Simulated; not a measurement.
Task: MgSe (rock salt, space group No. 225) is relaxed with the unnamed program at the PBE level (PAW). What lattice parameters of the conventional cell result?

Result: a = 5.508 Å.

Task: Is it a metal or does it have a gap at this level?

Result: A gap of 1.77 eV, indirect.

Measured, for comparison: a (Å) 5.460 [room temperature; as given in M J Lucero, T M Henderson, G E Scuseria, Journal of Physics Condensed Matter (2012), arXiv:1111.4515] against 5.508. The calculation is for a static lattice.

Space group Fm-3m (rock salt). Symmetry was held in the PBE relaxation. Scalar-relativistic: spin–orbit coupling is off unless named, which matters more the heavier the elements.

Potentials: the later of the program's two PAW sets.
